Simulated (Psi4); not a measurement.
**BHLYP/def2-SVP run of C4H6 (cyclobutene)**

Aim: the vertical singlet–triplet gap of C4H6 (cyclobutene) at BHLYP/def2-SVP, from 2 runs. 

The results are computed with Psi4 1.11.

2 further runs of the same task are left out: 2 set aside as unsound or not needed.

**Experimental background.**

NIST CCCBDB quotes, for the gas: dipole moment 0.13 D.

The results are compared with them further down.

## (1) The molecule

The species is C4H6 (10 atoms), meant as a singlet with charge 0. SMILES: `C1=CCC1`. Geometry: relaxed at PBE0-D4/def2-TZVP.

Bond lengths: C1–C2 1.334 Å, C2–C3 1.508 Å, C1–C4 1.508 Å, C3–C4 1.558 Å, C1–H5 1.084 Å, C2–H6 1.084 Å, C3–H7 1.093 Å, C3–H8 1.094 Å, C4–H9 1.093 Å, C4–H10 1.094 Å. Some angles: C1–C2–C3 94.3°, C2–C1–C4 94.3°, C2–C3–C4 85.7°, C1–C4–C3 85.7°, C1–C2–H6 133.5°, C3–C2–H6 132.2°, C2–C1–H5 133.5°, C4–C1–H5 132.2°, C2–C3–H7 115.8°, C2–C3–H8 115.8°.

## (2) Energy and gradient at BHLYP/def2-SVP

c4h6.json reads:

```json
{
  "schema_name": "qcschema_input",
  "schema_version": 1,
  "molecule": {
    "schema_name": "qcschema_molecule",
    "schema_version": 2,
    "symbols": ["C", "C", "C", "C", "H", "H", "H", "H", "H", "H"],
    "geometry": [-0.62360962, 1.90956825, -0.73019017, -2.06925011, 0.23016864, 0.47167564, 0.0296687, -1.67089584, 0.78442531, 1.71832797, 0.29101782, -0.6196412, -0.97585457, 3.76962567, -1.51348165, -4.03928959, 0.21070446, 1.03368019, -0.22449946, -3.46462388, -0.20919268, 0.59998804, -2.07095086, 2.72989836, 3.2830212, 1.04615238, 0.4988877, 2.45853369, -0.34770961, -2.44020334],
    "molecular_charge": 0,
    "molecular_multiplicity": 1,
    "fix_symmetry": "c1"
  },
  "driver": "gradient",
  "model": {
    "method": "bhhlyp",
    "basis": "def2-SVP"
  },
  "keywords": {
    "reference": "rks",
    "puream": true,
    "e_convergence": 1e-09,
    "d_convergence": 1e-08,
    "scf_type": "pk",
    "dft_radial_points": 99,
    "dft_spherical_points": 590,
    "scf_properties": ["QUADRUPOLE", "MAYER_INDICES", "DIPOLE"]
  }
}
```

Started as:

```sh
$ psi4 --qcschema c4h6.json -n 1 --memory 1600MB
```

stdout:

```text
[...]
  Running in c1 symmetry.
[...]
  Nuclear repulsion =  113.694935762293468
[...]
  Multiplicity = 1
[...]
  Nalpha       = 15
  Nbeta        = 15
[...]
    Number of basis functions: 86
[...]
   @RKS iter   1:  -155.55542512550321   -1.26576e-01   6.81764e-03 ADIIS/DIIS
[...]
   @RKS iter  11:  -155.75591847257678   -3.41061e-13   7.20527e-10 DIIS
[...]
    Orbital Energies [Eh]
    ---------------------
    Doubly Occupied:
       1A    -10.590311     2A    -10.590147     3A    -10.589132
       4A    -10.588066     5A     -0.970982     6A     -0.747512
       7A     -0.732311     8A     -0.587894     9A     -0.574598
      10A     -0.529726    11A     -0.450333    12A     -0.422399
      13A     -0.390044    14A     -0.380088    15A     -0.297559
[...]
  @RKS Final Energy:  -155.75591847257678
   => Energetics <=
    Nuclear Repulsion Energy =            113.6949357622934684
    One-Electron Energy =                -433.1048877306980103
    Two-Electron Energy =                 176.0466600993583484
    DFT Exchange-Correlation Energy =     -12.3926266035306121
    Empirical Dispersion Energy =           0.0000000000000000
    VV10 Nonlocal Energy =                  0.0000000000000000
    Total Energy =                       -155.7559184725767807
[...]
 Multipole Moments:
 ------------------------------------------------------------------------------------
     Multipole            Electronic (a.u.)      Nuclear  (a.u.)        Total (a.u.)
 ------------------------------------------------------------------------------------
 L = 1.  Multiply by 2.5417464519 to convert [e a0] to [Debye]
 Dipole X            :         -1.0730211            1.1099155            0.0368943
 Dipole Y            :          0.8504175           -0.8796648           -0.0292473
 Dipole Z            :         -0.1022901            0.1058212            0.0035311
 Magnitude           :                                                    0.0472130
 L = 2.  Multiply by 1.3450342976 to convert [e a0^2] to [Debye ang]
 Quadrupole XX       :        -97.9023604           79.5921808          -18.3101797
 Quadrupole XY       :          9.2294938           -9.1833122            0.0461816
[...]
  -Total Gradient:
     Atom            X                  Y                   Z
    ------   -----------------  -----------------  -----------------
       1        0.001990323259     0.002157807403    -0.001572766393
       2       -0.001871951729    -0.002256954867     0.001583130952
       3       -0.000746342851    -0.001027497374     0.000630476552
       4        0.000851923692     0.000928367517    -0.000619553144
       5        0.000341821785    -0.000847224168     0.000303646140
       6        0.000945034012    -0.000163743681    -0.000182990167
       7        0.000135321264     0.001014344742     0.000244273460
       8       -0.000171412334     0.000444651974    -0.000860671900
       9       -0.000907431213    -0.000382870764    -0.000306120077
      10       -0.000567071666     0.000132947945     0.000780595696
[...]
```

Wall time 32 s (1 thread of Intel Xeon Platinum 8259CL at 2.50GHz (Skylake/Cascade Lake), shared host); peak memory 0.97 GiB.

## (3) The triplet: the energy at UBHLYP/def2-SVP

input.dat reads:

```
memory 1600 mb

molecule {
  0 3
  C     -0.62360962     1.90956825    -0.73019017
  C     -2.06925011     0.23016864     0.47167564
  C      0.02966870    -1.67089584     0.78442531
  C      1.71832797     0.29101782    -0.61964120
  H     -0.97585457     3.76962567    -1.51348165
  H     -4.03928959     0.21070446     1.03368019
  H     -0.22449946    -3.46462388    -0.20919268
  H      0.59998804    -2.07095086     2.72989836
  H      3.28302120     1.04615238     0.49888770
  H      2.45853369    -0.34770961    -2.44020334
  units au
  symmetry c1
  no_reorient
  no_com
}

set {
  basis                def2-SVP
  reference            uks
  puream               true
  e_convergence        1e-09
  d_convergence        1e-08
  scf_type             pk
  dft_radial_points    99
  dft_spherical_points 590
  maxiter              200
}

E, wfn = energy('bhhlyp', return_wfn=True)
oeprop(wfn, 'DIPOLE', 'LOWDIN_CHARGES', 'MULLIKEN_CHARGES')
print_variables()
```

Started as:

```sh
$ psi4 -i input.dat -o output.dat -n 1
```

output.dat:

```text
[...]
  Running in c1 symmetry.
[...]
  Nuclear repulsion =  113.694935762293468
[...]
  Multiplicity = 3
[...]
  Nalpha       = 16
  Nbeta        = 14
[...]
    Number of basis functions: 86
[...]
   @UKS iter   1:  -155.39616057020564    3.26888e-02   6.71379e-03 DIIS/ADIIS
[...]
   @UKS iter  12:  -155.60261786421825   -2.44427e-12   3.00769e-09 DIIS
[...]
   @S^2 Observed:                2.009806699E+00
[...]
    Orbital Energies [Eh]
    ---------------------
    Alpha Occupied:
       1A    -10.591134     2A    -10.590975     3A    -10.580902
       4A    -10.580002     5A     -0.993578     6A     -0.765678
       7A     -0.740589     8A     -0.597887     9A     -0.578931
      10A     -0.548419    11A     -0.458043    12A     -0.434288
      13A     -0.393356    14A     -0.382694    15A     -0.374920
      16A     -0.144643
    Alpha Virtual:
      17A      0.110606    18A      0.144280    19A      0.144948
      20A      0.147328    21A      0.171265    22A      0.220164
      23A      0.221449    24A      0.241625    25A      0.357636
[...]
  @UKS Final Energy:  -155.60261786421825
   => Energetics <=
    Nuclear Repulsion Energy =            113.6949357622934684
    One-Electron Energy =                -432.8987483977979309
    Two-Electron Energy =                 176.0200808735518194
    DFT Exchange-Correlation Energy =     -12.4188861022656187
    Empirical Dispersion Energy =           0.0000000000000000
    VV10 Nonlocal Energy =                  0.0000000000000000
    Total Energy =                       -155.6026178642182458
[...]
 Multipole Moments:
 ------------------------------------------------------------------------------------
     Multipole            Electronic (a.u.)      Nuclear  (a.u.)        Total (a.u.)
 ------------------------------------------------------------------------------------
 L = 1.  Multiply by 2.5417464519 to convert [e a0] to [Debye]
 Dipole X            :          4.6662061           -4.5672790            0.0989271
 Dipole Y            :         -3.7807599            3.7023514           -0.0784085
 Dipole Z            :          0.4722321           -0.4627939            0.0094382
 Magnitude           :                                                    0.1265842
[...]
  Mulliken Charges: (a.u.)
   Center  Symbol    Alpha    Beta     Spin     Total
       1     C     3.59176  2.50795  1.08381 -0.09971
       2     C     3.59177  2.50794  1.08383 -0.09971
       3     C     2.93223  3.05044 -0.11822  0.01733
       4     C     2.93222  3.05045 -0.11823  0.01733
       5     H     0.46748  0.52166 -0.05418  0.01086
       6     H     0.46749  0.52166 -0.05418  0.01085
       7     H     0.50426  0.45999  0.04427  0.03575
       8     H     0.50426  0.45997  0.04429  0.03577
       9     H     0.50427  0.45998  0.04429  0.03576
      10     H     0.50427  0.45996  0.04431  0.03577
[...]
```

Run time: 41 s. Hardware: 1 thread of Intel Xeon Platinum 8259CL at 2.50GHz (Skylake/Cascade Lake), shared host; peak memory 0.98 GiB.

## (4) Outcome

Level: BHLYP/def2-SVP.

```
                                        quantity          value
                           singlet: total energy  -155.75592 Eh
                          singlet: dipole moment         0.12 D
                            singlet: HOMO energy       -8.10 eV
                            singlet: LUMO energy        1.89 eV
                          singlet: HOMO–LUMO gap        9.98 eV
               singlet: largest force on an atom     0.171 eV/Å
                           triplet: total energy  -155.60262 Eh
                          triplet: dipole moment         0.32 D
     triplet: HOMO energy (highest over α and β)       -3.94 eV
      triplet: LUMO energy (lowest over α and β)       -2.28 eV
                                   triplet: ⟨S²⟩          2.010
vertical energy of the triplet above the singlet       4.172 eV
```

In words: At this shape the triplet lies 4.17 eV (402 kJ/mol) above the singlet. At BHLYP/def2-SVP: The measured dipole moment is 0.13 D (NIST CCCBDB); the computed value is within 0.01 D. Mulliken charges (triplet) run from -0.10 on C1 to +0.04 on H8; they depend strongly on the basis.
